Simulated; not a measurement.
Problem. SnO₂ (rutile, space group No. 136) is relaxed with the unnamed program at the PBEsol level (PAW). What lattice parameters of the conventional cell result?

Solution. a = 4.769 Å, c = 3.212 Å.

Problem. Give the free coordinates with the occupied sites.

Solution. In one choice of origin and axes:

```csv
atom,site,symmetry,x,y,z
Sn,2a,m.mm,0.0000,0.0000,0.0000
O,4g,m.2m,0.1937,0.1937,0.5000
```

Problem. Is it a metal or does it have a gap at this level?

Solution. A gap of 0.92 eV, direct.

Measured, for comparison: a (Å) 4.737 [room temperature; as given in Zenji Hiroi, Progress in Solid State Chemistry (2015), arXiv:1503.02262] against 4.769; c (Å) 3.186 [room temperature; as given in Zenji Hiroi, Progress in Solid State Chemistry (2015), arXiv:1503.02262] against 3.212. The calculation is for a static lattice.

Space group P4_2/mnm (rutile). The PBEsol relaxation kept the symmetry of its start. Spin–orbit coupling is left out wherever it is not named.

Potentials: the later of the program's two PAW sets.
